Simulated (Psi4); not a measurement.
**HSE06/def2-TZVP run of C2H3N (acetonitrile)**

What is the energy change on altering one bond length of C2H3N (acetonitrile) at HSE06/def2-TZVP? 

The results are computed with Psi4 1.11.

**Experimental background.**

NIST CCCBDB quotes, for the gas: dipole moment 3.92 D.

The results are compared with them further down.

## (1) The structure to begin with

The species is C2H3N (6 atoms), meant as a singlet with charge 0. SMILES: `CC#N`. Geometry: relaxed at PBE0-D4/def2-TZVP.

Bond lengths: C1–C2 1.449 Å, C2–N3 1.149 Å, C1–H4 1.091 Å, C1–H5 1.091 Å, C1–H6 1.091 Å. Angles: C1–C2–N3 180.0°, C2–C1–H4 110.1°, C2–C1–H5 110.1°, C2–C1–H6 110.1°, H4–C1–H5 108.8°, H4–C1–H6 108.8°, H5–C1–H6 108.8°.

## (2) A single-point energy at HSE06/def2-TZVP

Contents of run.py:

```python
import psi4

psi4.set_memory(1600000000)
psi4.set_num_threads(1)
psi4.core.set_output_file('c2h3n.out', False)

mol = psi4.geometry("""
C     -0.280940     0.335300    -0.214270
C      0.554920    -0.662210     0.423280
N      1.217610    -1.453160     0.928690
H      0.116120     0.582760    -1.199830
H     -1.297020    -0.044950    -0.329220
H     -0.310690     1.242250     0.391350
symmetry c1
no_reorient
no_com
""")

psi4.set_options({
    'puream': True,
    'e_convergence': 1e-09,
    'd_convergence': 1e-08,
    'scf_type': 'pk',
    'dft_radial_points': 99,
    'dft_spherical_points': 590,
})

energy_value, wavefunction = psi4.energy("hse06/def2-TZVP", molecule=mol, return_wfn=True)
psi4.oeprop(wavefunction, "LOWDIN_CHARGES", "WIBERG_LOWDIN_INDICES", "MAYER_INDICES")
print('E =', round(energy_value, 9))
```

On the command line:

```sh
$ python run.py
```

c2h3n.out:

```text
[...]
  Running in c1 symmetry.
[...]
  Nuclear repulsion =   58.755196754850189
[...]
  Multiplicity = 1
[...]
  Nalpha       = 11
  Nbeta        = 11
[...]
    Number of basis functions: 111
[...]
   @RKS iter   1:  -132.39764344160764   -4.24127e-01   6.67328e-03 ADIIS/DIIS
[...]
   @RKS iter  10:  -132.65366795901144   -6.76437e-12   2.28178e-09 DIIS
[...]
    Orbital Energies [Eh]
    ---------------------
    Doubly Occupied:
       1A    -14.364815     2A    -10.260951     3A    -10.249472
       4A     -0.920955     5A     -0.788835     6A     -0.520535
       7A     -0.468284     8A     -0.468283     9A     -0.364783
      10A     -0.333349    11A     -0.333348
[...]
  @RKS Final Energy:  -132.65366795901144
   => Energetics <=
    Nuclear Repulsion Energy =             58.7551967548501892
    One-Electron Energy =                -294.1970375991855917
    Two-Electron Energy =                 117.2993014913975856
    DFT Exchange-Correlation Energy =     -14.5111286060736315
    Empirical Dispersion Energy =           0.0000000000000000
    VV10 Nonlocal Energy =                  0.0000000000000000
    Total Energy =                       -132.6536679590114431
[...]
 Multipole Moments:
 ------------------------------------------------------------------------------------
     Multipole            Electronic (a.u.)      Nuclear  (a.u.)        Total (a.u.)
 ------------------------------------------------------------------------------------
 L = 1.  Multiply by 2.5417464519 to convert [e a0] to [Debye]
 Dipole X            :        -17.3065116           16.3944324           -0.9120792
 Dipole Y            :         20.6538401          -19.5653172            1.0885229
 Dipole Z            :        -13.2003334           12.5046768           -0.6956566
 Magnitude           :                                                    1.5813629
[...]
```

On the terminal:

```text
E = -132.653667959
```

Run time: 51 s. Hardware: 1 thread of AMD EPYC 7R43 (Zen 3), shared host; peak memory 0.76 GiB.

## (3) The distorted shape: energy and forces at HSE06/def2-TZVP

Contents of run.py:

```python
import psi4

psi4.set_memory(1600000000)
psi4.set_num_threads(1)
psi4.core.set_output_file('c2h3n.out', False)

geom = psi4.geometry("""
C     -0.698877     0.834063    -0.533050
C      0.554920    -0.662210     0.423280
N      1.217610    -1.453160     0.928690
H     -0.301817     1.081523    -1.518610
H     -1.714957     0.453813    -0.648000
H     -0.728627     1.741013     0.072570
units angstrom
symmetry c1
no_reorient
no_com
""")

options = {'basis': 'def2-TZVP', 'puream': True, 'e_convergence': 1e-09, 'd_convergence': 1e-08, 'scf_type': 'pk', 'dft_radial_points': 99, 'dft_spherical_points': 590}
psi4.set_options(options)

energy_value = psi4.gradient('hse06')
print('gradient / Eh bohr^-1')
print(energy_value.np.round(6))
```

On the command line:

```sh
$ python run.py
```

c2h3n.out:

```text
[...]
  Running in c1 symmetry.
[...]
  Nuclear repulsion =   50.784985523722156
[...]
  Multiplicity = 1
[...]
  Nalpha       = 11
  Nbeta        = 11
[...]
    Number of basis functions: 111
[...]
   @RKS iter   1:  -132.29828533950501   -7.56727e-01   6.66326e-03 DIIS/ADIIS
[...]
   @RKS iter  11:  -132.54045183299121   -3.12639e-11   2.56741e-09 DIIS
[...]
    Orbital Energies [Eh]
    ---------------------
    Doubly Occupied:
       1A    -14.362689     2A    -10.320881     3A    -10.260396
       4A     -0.909482     5A     -0.749386     6A     -0.461133
       7A     -0.461132     8A     -0.439796     9A     -0.346905
      10A     -0.337556    11A     -0.337556
[...]
  @RKS Final Energy:  -132.54045183299121
   => Energetics <=
    Nuclear Repulsion Energy =             50.7849855237221561
    One-Electron Energy =                -278.2975687952240378
    Two-Electron Energy =                 109.3425693880788998
    DFT Exchange-Correlation Energy =     -14.3704379495682275
    Empirical Dispersion Energy =           0.0000000000000000
    VV10 Nonlocal Energy =                  0.0000000000000000
    Total Energy =                       -132.5404518329912094
[...]
 Multipole Moments:
 ------------------------------------------------------------------------------------
     Multipole            Electronic (a.u.)      Nuclear  (a.u.)        Total (a.u.)
 ------------------------------------------------------------------------------------
 L = 1.  Multiply by 2.5417464519 to convert [e a0] to [Debye]
 Dipole X            :        -10.4932934            9.2863542           -1.2069392
 Dipole Y            :         12.5229806          -11.0825880            1.4403926
 Dipole Z            :         -8.0035825            7.0830148           -0.9205677
 Magnitude           :                                                    2.0925769
[...]
  -Total Gradient:
     Atom            X                  Y                   Z
    ------   -----------------  -----------------  -----------------
       1       -0.019911408720     0.023768500785    -0.015183616863
       2        0.057281744248    -0.068360240203     0.043691241118
       3       -0.004957977633     0.005916268390    -0.003781995931
       4       -0.012687244389     0.012925879991    -0.005723227797
       5       -0.008349958541     0.014851954360    -0.008395304866
       6       -0.011379385863     0.010902389591    -0.010610206693
[...]
```

On the terminal:

```text
gradient / Eh bohr^-1
[[-0.019911  0.023769 -0.015184]
 [ 0.057282 -0.06836   0.043691]
 [-0.004958  0.005916 -0.003782]
 [-0.012687  0.012926 -0.005723]
 [-0.00835   0.014852 -0.008395]
 [-0.011379  0.010902 -0.01061 ]]
```

It took 75 s on 1 thread of AMD EPYC 7R43 (Zen 3), shared host; peak memory 0.77 GiB.

## (4) What came out

Level: HSE06/def2-TZVP.

```
                                                         quantity          value
                                        first shape: total energy  -132.65367 Eh
                                       first shape: dipole moment         4.02 D
                                         first shape: HOMO energy       -9.07 eV
                                         first shape: LUMO energy        0.48 eV
                                       first shape: HOMO–LUMO gap        9.55 eV
                                    distorted shape: total energy  -132.54045 Eh
                                   distorted shape: dipole moment         5.32 D
                                     distorted shape: HOMO energy       -9.19 eV
                                     distorted shape: LUMO energy       -3.20 eV
                                   distorted shape: HOMO–LUMO gap        5.98 eV
                        distorted shape: largest force on an atom     5.107 eV/Å
energy change with the C1–C2 bond stretched from 1.449 to 2.174 Å       3.081 eV
```

With the C1–C2 bond stretched from 1.449 to 2.174 Å the energy rises by 3.08 eV (297 kJ/mol). The first shape isn't relaxed at this level, so the change isn't measured from a minimum. The measured dipole moment is 3.92 D (NIST CCCBDB); the computed value is 0.10 D (2.5 %) too high.
